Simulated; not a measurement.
**CH3O radical: a ladder of functionals and wavefunction methods**

How much do the methods differ for CH3O radical? The plan is to run it at one geometry with functionals of several rungs and with coupled cluster, and see how far each lands from CCSD(T) at the basis-set limit for the atomisation energy.

Method: functionals in def2-TZVPP, the program's frozen cores in correlated methods; program: unnamed code, Gaussian basis.

The runs, in order: LDA (SPW92), PBE-D4, revPBE-D4, BLYP-D4, r2SCAN-D4, B97M-V, PBE0-D4, B3LYP-D4, r2SCANh-D4, r2SCAN0-D4, HSE06-D4, BHLYP-D4, CAM-B3LYP-D4, LC-ωPBE, ωB97X-V, ωB97M-V, B2PLYP, PBE-QIDH; CCSD(T)/def2-SVP; CCSD(T)/def2-TZVPP; CCSD(T)/def2-QZVPP; extrapolation to the limit; RPA on PBE.

### Step 1. The relaxed structure

All runs share one geometry, relaxed beforehand with PBE0-D4 in a triple-zeta def2 set.

SMILES `[CH2]O`, 5 atoms, charge 0, spin multiplicity 2.

Atoms are counted from 1 here; the program's logs count them from 0.

Bond lengths: C1–O2 1.357 Å, C1–H3 1.080 Å, C1–H4 1.084 Å, O2–H5 0.960 Å. Angles: O2–C1–H3 113.9°, O2–C1–H4 119.2°, H3–C1–H4 121.2°, C1–O2–H5 109.6°.

### Step 2. LDA

This LDA is Slater exchange with PW92 correlation.

in.yaml

```yaml
crystal:
  periodic: [false, false, false]
  atoms:
    - {symbol: C, position_ang: [-0.327167, -0.313571, 0.020219]}
    - {symbol: O, position_ang: [0.269399, 0.900722, 0.120187]}
    - {symbol: H, position_ang: [-1.375226, -0.266482, -0.236206]}
    - {symbol: H, position_ang: [0.274325, -1.179621, -0.229957]}
    - {symbol: H, position_ang: [1.208470, 0.785253, 0.284355]}
basis:
  gaussian: {orbitals: def2-TZVPP}
magnetization: {spin_polarized: true, initial_magnetization: 1}
hamiltonian: {xc: lda}
output: {orbitals: {seedname: orbitals}}
```

The run is started by

```sh
dft run in.yaml --threads 2 --pin off --events-out ev --progress --plain --max-ram 32768MiB --backend cpu
```

The runs that follow: PBE-D4 (GGA); revPBE-D4 (GGA); BLYP-D4 (GGA); r2SCAN-D4 (meta-GGA); B97M-V (meta-GGA); PBE0-D4 (hybrid); B3LYP-D4 (hybrid); r2SCANh-D4 (hybrid); r2SCAN0-D4 (hybrid); HSE06-D4 (hybrid); BHLYP-D4 (hybrid); CAM-B3LYP-D4 (range-separated); LC-ωPBE (range-separated); ωB97X-V (range-separated); ωB97M-V (range-separated); B2PLYP (double hybrid); PBE-QIDH (double hybrid); CCSD(T) in def2-SVP; CCSD(T) in def2-TZVPP; CCSD(T) in def2-QZVPP; RPA on PBE orbitals.

**Question.** What will the summary of the whole plan be? Wanted: atomisation energy, CCSD(T)/CBS; farthest beyond LDA; mean size of error, GGA; mean size of error, meta-GGA; mean size of error, hybrid; mean size of error, range-separated; mean size of error, double hybrid; gap, smallest and largest; T1 diagnostic.

As calculated:

```
                               quantity                                                              value
        atomisation energy, CCSD(T)/CBS                                                     409.2 kcal/mol
functionals within 2.0 kcal/mol (0.5 %)  revPBE-D4, B97M-V, PBE0-D4, r2SCANh-D4, LC-ωPBE, ωB97X-V, ωB97M-V
                    farthest beyond LDA                                          BHLYP-D4 (-14.0 kcal/mol)
                mean size of error, GGA                                                       6.0 kcal/mol
           mean size of error, meta-GGA                                                       2.4 kcal/mol
             mean size of error, hybrid                                                       4.3 kcal/mol
    mean size of error, range-separated                                                       2.2 kcal/mol
      mean size of error, double hybrid                                                       3.0 kcal/mol
              gap, smallest and largest                          1.40 eV (LDA (SPW92)), 10.19 eV (LC-ωPBE)
                          T1 diagnostic                                                             0.0162
triples share of the correlation energy                                                              3.3 %
```

In words: The LDA atomisation energy is off by 67.6 kcal/mol (17 %): it overbinds. PBE-D4 is off by +12.7 kcal/mol. Double hybrids carry the basis error of their MP2 part in triple zeta, and no dispersion term here, so their miss is partly the set-up's. By mean error the best rung here is range-separated (2.2 kcal/mol) and the worst beyond LDA is GGA (6.0 kcal/mol). The gap between the best rungs is small, so their order is not settled. The reference freezes the cores and leaves out relativity and excitations past (T), so misses under about 2.0 kcal/mol can't be ranked. Hartree-Fock recovers 71 % of the binding; the rest is correlation. CCSD(T) in def2-SVP is off by -23.2 kcal/mol, more than most functionals: a good method in a small basis is no reference. The gap grows from 1.4 to 10.2 eV across the functionals, mostly with the share of exact exchange. Against the measured enthalpy of formation, CCSD(T)/CBS is off by +0.6 kcal/mol and PBE-D4 by -12.2 kcal/mol. Left out at every level are anharmonicity, which would lower the calculated values a little, and the spin-orbit lowering of the C, O atoms, which would raise them a little; core-valence correlation, missing in the reference, would lower it.

**Sources of the measured values.**

Active Thermochemical Tables 1.112 reports, for the gas of CH3O at 298.15 K: enthalpy of formation -16.1 ± 0.44 kJ/mol.

Timing: 21 of the runs behind this (inputs of 5 atoms) needed 0.69 to 20 s of wall time each (median 1.6 s), on 2 threads (processor not recorded). For example: CCSD(T)/def2-SVP single point, 0.7 s; PBE0-D4/def2-TZVPP single point, 1.1 s; B3LYP-D4/def2-TZVPP single point, 1.2 s; LC-wPBE/def2-TZVPP single point, 2.4 s; B97M-V/def2-TZVPP single point, 4.2 s; PBE0-D4/def2-TZVP vibrational analysis, 20 s. Each time covers all that its run computed. The program was a development build.
